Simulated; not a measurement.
# P₂+ (quartet): correlated methods under varied settings

Aim: run P₂+ (quartet) at one geometry under a spread of methods and options, and see what each costs and gives.

The runs use an electronic-structure code, Gaussian basis; the settings change from run to run.

20 further runs of the same task are left out: 9 that didn't finish, 11 set aside as unsound or not needed. Runs told in other sessions of the task aren't counted.

## 1. What is computed

The geometry is a PBE0/def2-TZVP stationary point (not a proven minimum) of the parent state, kept for this charge and spin.

2 atoms, charge 1, spin multiplicity 4.

Atoms are counted from 1 here; the program's logs count them from 0.

Bond lengths: P1–P2 2.056 Å.

Geometry (Å):

```xyz
2
P2
P     0.0000    0.0000    0.0000
P     0.0000    0.0000    2.0558
```

## 2. CISD/6-31G*

File in.yaml:

```yaml
crystal:
  periodic: [false, false, false]
  atoms:
    - {symbol: P, position_ang: [0.000000, 0.000000, 0.000000]}
    - {symbol: P, position_ang: [0.000000, 0.000000, 2.055800]}
basis:
  gaussian: {orbitals: "6-31G*"}
total_charge: 1
magnetization: {spin_polarized: false, initial_magnetization: 3}
correlation: {active_space: {ras: {orbitals: [3, 3, 22], electrons: 9, max_holes: 2, max_particles: 2}, fixed_orbitals: true}}
scf: {lower_state_search: off}
output: {forces: true}
```

Started as:

```console
> dft run in.yaml --threads 1 --pin off --events-out ev --progress --plain --max-ram 2393MiB
```

Output:

```text
Functional definition: HF
  name "HF"
  cite "Fock, Z. Phys. 61, 126 (1930) doi:10.1007/BF01340294"
  parent pbe
  exchange = exact_x
  correlation = 0
these checks for a lower state are left out or cut short: starts, cluster_reference, orbital_swaps, neighbouring_geometries, increment
334 factors; integrals over basis functions are off by at most 6.5e-4 eV
mean field evaluation 1: about -18531.8191 eV, gradient 6.3e0 eV
mean field evaluation 2: about -18531.8506 eV, gradient 6.3e0 eV
mean field evaluation 4: about -18532.0870 eV, gradient 4.2e-1 eV
mean field evaluation 8: about -18532.0879 eV, gradient 2.9e-5 eV
mean field -18532.08787788 eV, -681.0416680118 hartree, gradient 5.0e-6 eV, S^2 3.750000; 0 other end points of the search recorded, 0 dependent functions left out
reference -18532.08787788 eV, -681.0416680118 hartree; 16, 13 occupied and 22, 25 virtual orbitals, 334 factors
state -18536.64215611 eV, -681.2090346498 hartree
the calculation of the forces begins
Total energy: -18536.64215611 eV, -681.2090346498 hartree
Atom 0 at     0.000000     0.000000     0.000000 Å, force     0.000000     0.000000    -3.327051 eV/Å
Atom 1 at     0.000000     0.000000     2.055800 Å, force    -0.000000    -0.000000     3.327051 eV/Å
Dipole moment:     0.000000    -0.000000    -0.000000 e Å
Checks for a lower state left out: starts, cluster_reference, orbital_swaps, neighbouring_geometries, increment
```

Run time: 3.6 s. Hardware: 1 thread of Arm Neoverse V1, shared host.

From the report: 7,814 determinants.

## 3. CCSD(T) on UHF/6-31G*

File in.yaml:

```yaml
crystal:
  periodic: [false, false, false]
  atoms:
    - {symbol: P, position_ang: [0.000000, 0.000000, 0.000000]}
    - {symbol: P, position_ang: [0.000000, 0.000000, 2.055800]}
basis:
  gaussian: {orbitals: "6-31G*"}
total_charge: 1
magnetization: {spin_polarized: true, initial_magnetization: 3}
correlation: {method: ccsd_t, electrons: outside_noble_gas, diis_vectors: 4}
scf: {omitted_lower_state_checks: [cluster_reference]}
output: {forces: true}
```

The command is unchanged.

Output, shortened:

```text
Functional definition: HF
  name "HF"
  cite "Fock, Z. Phys. 61, 126 (1930) doi:10.1007/BF01340294"
  parent pbe
[...]
334 factors; integrals over basis functions are off by at most 6.5e-4 eV
[...]
mean field -18532.32479428 eV, -681.0503745290 hartree, gradient 5.6e-7 eV, S^2 3.779546; 13 other end points of the search recorded, 0 dependent functions left out
10 core orbitals not correlated: weight in the atoms' cores, before any rotation towards them, 1.000 or more for the frozen orbitals, at most 0.000 for the correlated occupied ones
reference -18532.32479428 eV, -681.0503745290 hartree; 6, 3 occupied and 22, 25 virtual orbitals, 334 factors
second order -3.63308475 eV of doubles, -0.00000000 eV of singles
cycle   1  -4.28697373 eV  change   -6.5e-1 eV  update   6.9e-2
[...]
cycle  14  -4.58732606 eV  change    2.2e-7 eV  update   2.2e-7
perturbative correction -0.15407421 eV, -0.0056621230 hartree
[...]
Total energy: -18537.06619455 eV, -681.2246177751 hartree
Atom 0 at     0.000000     0.000000     0.000000 Å, force     0.000000    -0.000000    -3.540766 eV/Å
Atom 1 at     0.000000     0.000000     2.055800 Å, force     0.000000     0.000000     3.540766 eV/Å
Dipole moment:     0.000000     0.000000     0.000000 e Å
Checks for a lower state left out: cluster_reference
```

Run time: 2.1 s. Hardware: 1 thread of Arm Neoverse V1, shared host.

From the report: ⟨S²⟩ of the determinant 3.780 (pure quartet: 3.75); correlation -4.7414 eV; T1 0.016; largest double amplitude 0.06.

## 4. CCSD/STO-3G

File in.yaml:

```yaml
crystal:
  periodic: [false, false, false]
  atoms:
    - {symbol: P, position_ang: [0.000000, 0.000000, 0.000000]}
    - {symbol: P, position_ang: [0.000000, 0.000000, 2.055800]}
basis:
  gaussian: {orbitals: STO-3G}
total_charge: 1
magnetization: {spin_polarized: false, initial_magnetization: 3}
hamiltonian: {xc: {name: PBE}}
correlation: {method: ccsd, electrons: all}
scf: {lower_state_search: off}
```

Launched as before.

Output, shortened:

```text
Functional definition: PBE
  name "PBE"
  cite "Perdew, Burke & Ernzerhof, Phys. Rev. Lett. 77, 3865 (1996) doi:10.1103/PhysRevLett.77.3865"
  parent pbe
[...]
188 factors; integrals over basis functions are off by at most 9.0e-6 eV
[...]
mean field -18347.32567791 eV, -674.2517823993 hartree, gradient 2.0e-6 eV, S^2 3.750000; 0 other end points of the search recorded, 0 dependent functions left out
reference -18327.81796172 eV, -673.5348870519 hartree; 16, 13 occupied and 2, 5 virtual orbitals, 188 factors
second order -1.18357546 eV of doubles, -0.18511605 eV of singles
cycle   1  -1.57494225 eV  change   -2.9e-1 eV  update   5.3e-2
[...]
cycle  10  -1.73666600 eV  change    6.7e-6 eV  update   3.7e-6
WARN: these amplitudes may be one of several solutions (largest doubles amplitude 0.11, level shift 1.36 eV)
Total energy: -18329.55462772 eV, -673.5987083504 hartree
Checks for a lower state left out: stability, starts, cluster_reference, orbital_swaps, neighbouring_geometries, increment
```

Wall time 0.48 s (1 thread of Arm Neoverse V1, shared host).

From the report: correlation -1.7367 eV; T1 0.008; largest double amplitude 0.11. The orbitals are Kohn-Sham ones, so correlation energy and T1 don't compare with those on Hartree-Fock orbitals. The report flags that the cluster equations may have other roots.

## 5. MRCISD+Q(3,7)/6-31G*

File in.yaml:

```yaml
crystal:
  periodic: [false, false, false]
  atoms:
    - {symbol: P, position_ang: [0.000000, 0.000000, 0.000000]}
    - {symbol: P, position_ang: [0.000000, 0.000000, 2.055800]}
basis:
  gaussian: {orbitals: "6-31G*"}
total_charge: 1
magnetization: {spin_polarized: false, initial_magnetization: 3}
correlation: {method: fic_mrcisd_q, electrons: outside_noble_gas, active_space: {window: {electrons: 3, orbitals: 7}, states: [{multiplicity: 4, weights: [0.5, 1]}]}}
```

Launched as before.

Output, shortened:

```text
Functional definition: HF
  name "HF"
  cite "Fock, Z. Phys. 61, 126 (1930) doi:10.1007/BF01340294"
  parent pbe
[...]
587 factors; integrals over basis functions are off by at most 5.6e-8 eV
[...]
mean field -18532.08790933 eV, -681.0416691673 hartree, gradient 5.1e-6 eV, S^2 3.750000; 11 other end points of the search recorded, 0 dependent functions left out
reference -18532.08790933 eV, -681.0416691673 hartree; 16, 13 occupied and 22, 25 virtual orbitals, 587 factors
state -18532.17279912 eV, -681.0447888096 hartree
state -18532.15905125 eV, -681.0442835850 hartree
contracted CI cycle   1: correlation 0.00000000 eV, 0.0000000000 hartree, residual 1.49e1 eV
contracted CI cycle   2: correlation -4.26961824 eV, -0.1569055764 hartree, residual 2.67e0 eV
contracted CI cycle   3: correlation -4.43324211 eV, -0.1629186426 hartree, residual 7.99e-1 eV
[...]
contracted CI cycle   2: correlation -4.27672774 eV, -0.1571668457 hartree, residual 2.67e0 eV
contracted CI cycle   3: correlation -4.44241659 eV, -0.1632557985 hartree, residual 8.23e-1 eV
contracted CI cycle   4: correlation -4.45933937 eV, -0.1638776991 hartree, residual 2.96e-1 eV
contracted CI cycle   5: correlation -4.46132832 eV, -0.1639507917 hartree, residual 9.45e-2 eV
contracted CI cycle   6: correlation -4.46156333 eV, -0.1639594283 hartree, residual 4.02e-2 eV
contracted CI cycle   7: correlation -4.46160524 eV, -0.1639609683 hartree, residual 1.49e-2 eV
contracted CI cycle   8: correlation -4.46161029 eV, -0.1639611541 hartree, residual 4.52e-3 eV
contracted CI cycle   9: correlation -4.46161074 eV, -0.1639611704 hartree, residual 1.40e-3 eV
contracted CI cycle  10: correlation -4.46161078 eV, -0.1639611722 hartree, residual 4.90e-4 eV
state -18532.15905125 eV, -681.0442835850 hartree; corrected -18537.09519536 eV, -681.2256835351 hartree
Total energy: -18537.09604777 eV, -681.2257148605 hartree
```

Wall time 9 s (1 thread of Arm Neoverse V1, shared host).

From the report: 19 determinants; active occupations (of the averaged states) 1.00, 1.00, 0.67, 0.33, 0.00, 0.00, 0.00.

## 6. All runs side by side

 † marks a result that the program doubts.

```
                                        level         correlated  functions  energy (eV)    time
                                  CISD/6-31G*  outside noble gas         38  -18536.6422   3.6 s
                        CCSD(T) on UHF/6-31G*  outside noble gas         38  -18537.0662   2.1 s
              CCSD/STO-3G (on PBE orbitals) †                all         18  -18329.5546  0.48 s
MRCISD+Q(3,7)/6-31G* (mean of several states)  outside noble gas         38  -18537.0960     9 s
```

## 7. Results

| quantity | value |
| --- | --- |
| runs | 4 |
| quickest | CCSD/STO-3G (on PBE orbitals) †, 0.48 s |
| slowest | MRCISD+Q(3,7)/6-31G* (mean of several states), 9 s |

Total energies in different bases, with other cores or another treatment of relativity can't be set against each other. MRCISD+Q(3,7)/6-31G* (mean of several states) took 19 times as long as CCSD/STO-3G (on PBE orbitals) †; the jobs differ in more than the method.
